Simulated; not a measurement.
Results of r²SCAN+SOC (PAW) for rock-salt SrTe.

Run with plane-wave cutoff 560 eV, 10×10×10 k mesh, Fermi–Dirac smearing 0.01 eV, PAW data made under PBE.

Computed at the level's own relaxed cell.

Estimate the lattice parameter a, bulk modulus, band gap, smallest direct gap on the k points sampled, pressure derivative B′ of the bulk modulus and Γ–Γ gap that the calculation returns.


- lattice parameter a = 6.706 Å
- bulk modulus = 34.8 GPa
- band gap = 1.90 eV (indirect)
- smallest direct gap on the k points sampled = 2.67 eV
- pressure derivative B′ of the bulk modulus = 4.2
- Γ–Γ gap = 3.26 eV

Measured, for comparison: lattice constant a 6.659 Å (temperature not stated, not corrected to a static lattice, our sources range from 6.640 to 6.659; as tabulated in Roshan et al. (2021), arXiv:2110.13857); bulk modulus 39.5 GPa (temperature not stated, not corrected to a static lattice; as tabulated in Roshan et al. (2021), arXiv:2110.13857). Computed (rounded) less measured: lattice constant a +0.7 % (+0.7 % to +1.0 % over the range), bulk modulus -12 %.

Static lattice: no zero-point or thermal effects.

It cost around 10 core-minutes (rough) of CPU time.
